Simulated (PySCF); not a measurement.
# UB2PLYP/STO-3G run of AlHClO (SMILES [O][AlH][Cl])

What is the vertical doublet–quartet gap of AlHClO at UB2PLYP/STO-3G? Input form: a Python script.

The calculation is run with PySCF 2.14.0.

11 further runs of the same task are left out: 4 that didn't finish, 7 set aside as unsound or not needed.

## (1) The structure to begin with

The species is AlHClO (4 atoms), meant as a doublet with charge 0. SMILES: `[O][AlH][Cl]`. The shape is that of a PBE0-D4/def2-TZVP optimisation.

Bond lengths: O1–Al2 1.729 Å, Al2–Cl3 2.081 Å, Al2–H4 1.566 Å. Angles: O1–Al2–Cl3 116.2°, O1–Al2–H4 118.8°, Cl3–Al2–H4 125.0°.

## (2) The energy at UB2PLYP/STO-3G

job.py reads:

```python
# [O][AlH][Cl]
from pyscf import gto, dft, mp

system = gto.M(
    atom='O 0.290600 -1.035900 1.350600; Al 0.118400 0.049000 0.015600; Cl -1.573200 -0.210600 -1.168800; H 1.219700 1.137300 -0.217800',
    max_memory=1860,
    basis='sto-3g',
    spin=1,
    verbose=4,
    charge=0,
)

mf = dft.UKS(system, xc='0.53*HF + 0.47*B88, 0.73*LYP')
mf.grids.level = 5
mf.conv_tol = 1e-10
mf.kernel()
if not mf.converged:
    mf = mf.newton().run(mf.mo_coeff, mf.mo_occ)

pt = mp.MP2(mf, frozen=11).run()
e_tot = mf.e_tot + 0.27 * pt.e_corr
print('PT2 part  %.8f' % (0.27 * pt.e_corr))
print('E(%s) = %.9f' % ('B2PLYP', e_tot))
```

Command:

```sh
$ OMP_NUM_THREADS=1 python job.py
```

The program printed:

```text
PySCF version 2.14.0

[INPUT] num. atoms = 4
[INPUT] num. electrons = 39
[INPUT] charge = 0
[INPUT] spin (= nelec alpha-beta = 2S) = 1
[INPUT] symmetry False subgroup None
[INPUT] Mole.unit = angstrom
[INPUT] Symbol           X                Y                Z      unit          X                Y                Z       unit  Magmom
[INPUT]  1 O      0.290600000000  -1.035900000000   1.350600000000 AA    0.549154411799  -1.957567292437   2.552264103838 Bohr   0.0
[INPUT]  2 Al     0.118400000000   0.049000000000   0.015600000000 AA    0.223743573149   0.092596580104   0.029479727543 Bohr   0.0
[INPUT]  3 Cl    -1.573200000000  -0.210600000000  -1.168800000000 AA   -2.972917139166  -0.397976321833  -2.208711894392 Bohr   0.0
[INPUT]  4 H      1.219700000000   1.137300000000  -0.217800000000 AA    2.304898954132   2.149185521468  -0.411582349930 Bohr   0.0

nuclear repulsion = 118.890581295633
number of shells = 14
number of NR pGTOs = 72
number of NR cGTOs = 24
basis = sto-3g
ecp = {}

******** <class 'pyscf.dft.uks.UKS'> ********
method = UKS
initial guess = minao
damping factor = 0
level_shift factor = 0
DIIS = <class 'pyscf.scf.diis.CDIIS'>
diis_start_cycle = 1
diis_space = 8
diis_damp = 0
SCF conv_tol = 1e-10
SCF conv_tol_grad = None
SCF max_cycles = 50
direct_scf = True
direct_scf_tol = 1e-13
number electrons alpha = 20  beta = 19
XC library pyscf.dft.libxc version 7.0.0
    S. Lehtola, C. Steigemann, M. J.T. Oliveira, and M. A.L. Marques.,  SoftwareX 7, 1–5 (2018)
XC functionals = 0.53*HF + 0.47*B88, 0.73*LYP
    A. D. Becke.,  Phys. Rev. A 38, 3098 (1988)
    C. Lee, W. Yang, and R. G. Parr.,  Phys. Rev. B 37, 785 (1988)
    B. Miehlich, A. Savin, H. Stoll, and H. Preuss.,  Chem. Phys. Lett. 157, 200 (1989)
radial grids:
    Treutler-Ahlrichs [JCP 102, 346 (1995); DOI:10.1063/1.469408] (M4) radial grids

becke partition: Becke, JCP 88, 2547 (1988); DOI:10.1063/1.454033
pruning grids: <function nwchem_prune>
grids dens level: 5
symmetrized grids: False
atomic radii adjust function: <function treutler_atomic_radii_adjust>
small_rho_cutoff = 0
Set gradient conv threshold to 1e-05
tot grids = 152616
init E= -768.485695283103
[... the frontier-level lines of each cycle are left out ...]


cycle= 1 E= -768.681496805313  delta_E= -0.196  |g|= 0.567  |ddm|= 1.74
cycle= 2 E= -766.917303727334  delta_E= 1.76  |g|= 1.78  |ddm|= 2.91
cycle= 3 E= -769.04861820568  delta_E= -2.13  |g|= 0.246  |ddm|= 2.15
cycle= 4 E= -769.105476437907  delta_E= -0.0569  |g|= 0.0631  |ddm|= 0.394
cycle= 5 E= -769.112127336841  delta_E= -0.00665  |g|= 0.0179  |ddm|= 0.172
cycle= 6 E= -769.113422120097  delta_E= -0.00129  |g|= 0.0126  |ddm|= 0.0646
cycle= 7 E= -769.114822353133  delta_E= -0.0014  |g|= 0.0051  |ddm|= 0.129
cycle= 8 E= -769.114970682658  delta_E= -0.000148  |g|= 0.00188  |ddm|= 0.044
cycle= 9 E= -769.114983977567  delta_E= -1.33e-05  |g|= 0.000622  |ddm|= 0.0109
cycle= 10 E= -769.114985556258  delta_E= -1.58e-06  |g|= 0.000148  |ddm|= 0.00438
cycle= 11 E= -769.114985631399  delta_E= -7.51e-08  |g|= 3.49e-05  |ddm|= 0.000991
cycle= 12 E= -769.114985635116  delta_E= -3.72e-09  |g|= 1.37e-05  |ddm|= 0.00021
cycle= 13 E= -769.114985635532  delta_E= -4.16e-10  |g|= 2.11e-06  |ddm|= 6.31e-05
cycle= 14 E= -769.114985635543  delta_E= -1.13e-11  |g|= 4.78e-07  |ddm|= 9.93e-06
Extra cycle  E= -769.114985635544  delta_E= -6.82e-13  |g|= 2.59e-07  |ddm|= 1.55e-06
converged SCF energy = -769.114985635544  <S^2> = 0.75452777  2S+1 = 2.0045227

******** <class 'pyscf.mp.ump2.UMP2'> ********
nocc = (np.int64(9), np.int64(8)), nmo = (13, 13)
frozen orbitals 11
E(UMP2) = -769.183188240806  E_corr = -0.0682026052622829
E(SCS-UMP2) = -769.187202632523  E_corr = -0.0722169969791228
E_corr(same-spin) = -0.0111070723103269
E_corr(oppo-spin) = -0.057095532951956
PT2 part  -0.01841470
E(B2PLYP) = -769.133400339
```

Wall time 6.6 s (1 thread of Intel Xeon Platinum 8375C at 2.90GHz (Ice Lake), shared host); peak memory 0.23 GiB.

## (3) The quartet

job.py reads:

```python
from pyscf import gto, dft, mp

mol = gto.M(
    atom='''
O        0.290600      -1.035900       1.350600
Al       0.118400       0.049000       0.015600
Cl      -1.573200      -0.210600      -1.168800
H        1.219700       1.137300      -0.217800
''',
    verbose=4,
    charge=0,
    spin=3,
    basis='sto-3g',
    max_memory=1860,
)

myscf = dft.UKS(mol, xc='0.53*HF + 0.47*B88, 0.73*LYP')
myscf.conv_tol = 1e-10
myscf.grids.level = 5
myscf.kernel()
if not myscf.converged:
    myscf = myscf.newton().run(myscf.mo_coeff, myscf.mo_occ)

pt = mp.MP2(myscf, frozen=11).run()
energy = myscf.e_tot + 0.27 * pt.e_corr
print('PT2 part  %.8f' % (0.27 * pt.e_corr))
print(f'total energy: {energy:.8f} hartree')
```

Command:

```sh
$ OMP_NUM_THREADS=1 python job.py
```

The program printed:

```text
PySCF version 2.14.0

[INPUT] num. atoms = 4
[INPUT] num. electrons = 39
[INPUT] charge = 0
[INPUT] spin (= nelec alpha-beta = 2S) = 3
[INPUT] symmetry False subgroup None
[INPUT] Mole.unit = angstrom
[INPUT] Symbol           X                Y                Z      unit          X                Y                Z       unit  Magmom
[INPUT]  1 O      0.290600000000  -1.035900000000   1.350600000000 AA    0.549154411799  -1.957567292437   2.552264103838 Bohr   0.0
[INPUT]  2 Al     0.118400000000   0.049000000000   0.015600000000 AA    0.223743573149   0.092596580104   0.029479727543 Bohr   0.0
[INPUT]  3 Cl    -1.573200000000  -0.210600000000  -1.168800000000 AA   -2.972917139166  -0.397976321833  -2.208711894392 Bohr   0.0
[INPUT]  4 H      1.219700000000   1.137300000000  -0.217800000000 AA    2.304898954132   2.149185521468  -0.411582349930 Bohr   0.0

nuclear repulsion = 118.890581295633
number of shells = 14
number of NR pGTOs = 72
number of NR cGTOs = 24
basis = sto-3g
ecp = {}

******** <class 'pyscf.dft.uks.UKS'> ********
method = UKS
initial guess = minao
damping factor = 0
level_shift factor = 0
DIIS = <class 'pyscf.scf.diis.CDIIS'>
diis_start_cycle = 1
diis_space = 8
diis_damp = 0
SCF conv_tol = 1e-10
SCF conv_tol_grad = None
SCF max_cycles = 50
direct_scf = True
direct_scf_tol = 1e-13
number electrons alpha = 21  beta = 18
XC library pyscf.dft.libxc version 7.0.0
    S. Lehtola, C. Steigemann, M. J.T. Oliveira, and M. A.L. Marques.,  SoftwareX 7, 1–5 (2018)
XC functionals = 0.53*HF + 0.47*B88, 0.73*LYP
    A. D. Becke.,  Phys. Rev. A 38, 3098 (1988)
    C. Lee, W. Yang, and R. G. Parr.,  Phys. Rev. B 37, 785 (1988)
    B. Miehlich, A. Savin, H. Stoll, and H. Preuss.,  Chem. Phys. Lett. 157, 200 (1989)
radial grids:
    Treutler-Ahlrichs [JCP 102, 346 (1995); DOI:10.1063/1.469408] (M4) radial grids

[... 12 lines left out ...]
[... the frontier-level lines of each cycle are left out ...]
[... 5 lines left out ...]
[... 5 lines left out ...]
[... 5 lines left out ...]
[... 5 lines left out ...]
[... 5 lines left out ...]
[... 5 lines left out ...]
[... 5 lines left out ...]
[... 5 lines left out ...]
[... 5 lines left out ...]
[... 5 lines left out ...]
[... 5 lines left out ...]
[... 5 lines left out ...]

cycle= 13 E= -768.832995316962  delta_E= -5.84e-08  |g|= 4.46e-05  |ddm|= 0.00102


cycle= 14 E= -768.832995330272  delta_E= -1.33e-08  |g|= 2.95e-05  |ddm|= 0.000501


cycle= 15 E= -768.832995337929  delta_E= -7.66e-09  |g|= 3.07e-05  |ddm|= 0.000369


cycle= 16 E= -768.832995322829  delta_E= 1.51e-08  |g|= 2.71e-05  |ddm|= 0.000765


cycle= 17 E= -768.832995279162  delta_E= 4.37e-08  |g|= 9.6e-06  |ddm|= 0.00369


cycle= 18 E= -768.832995275301  delta_E= 3.86e-09  |g|= 2.39e-06  |ddm|= 0.00135


cycle= 19 E= -768.832995275292  delta_E= 9.55e-12  |g|= 1.2e-06  |ddm|= 0.000142


Extra cycle  E= -768.832995275298  delta_E= -6.14e-12  |g|= 1.04e-06  |ddm|= 5.62e-06
converged SCF energy = -768.832995275298  <S^2> = 3.7622712  2S+1 = 4.0061309

******** <class 'pyscf.mp.ump2.UMP2'> ********
nocc = (np.int64(10), np.int64(7)), nmo = (13, 13)
frozen orbitals 11
E(UMP2) = -768.877651000896  E_corr = -0.0446557255978916
E(SCS-UMP2) = -768.88032778021  E_corr = -0.0473325049122938
E_corr(same-spin) = -0.00721657592904936
E_corr(oppo-spin) = -0.0374391496688422
PT2 part  -0.01205705
total energy: -768.84505232 hartree
```

Wall time 7.8 s (1 thread of Intel Xeon Platinum 8375C at 2.90GHz (Ice Lake), shared host); peak memory 0.23 GiB.

## (4) Summary of results

At UB2PLYP/STO-3G, 11 core orbitals frozen:

| quantity | value |
| --- | --- |
| doublet: total energy | -769.13340 Eh |
| doublet: dipole moment (SCF part) | 2.40 D |
| doublet: HOMO energy (SCF part's orbitals) (highest over α and β) | -6.36 eV |
| doublet: LUMO energy (SCF part's orbitals) (lowest over α and β) | 3.83 eV |
| doublet: ⟨S²⟩ | 0.755 |
| quartet: total energy | -768.84505 Eh |
| quartet: dipole moment (SCF part) | 5.18 D |
| quartet: ⟨S²⟩ | 3.762 |
| vertical energy of the quartet above the doublet | 7.846 eV |

At this shape the quartet lies 7.85 eV (757 kJ/mol) above the doublet. In a minimal basis such a difference can be off by several eV, whatever the method. Mulliken charges (quartet) run from -0.52 on Cl3 to +0.66 on Al2; they depend strongly on the basis.
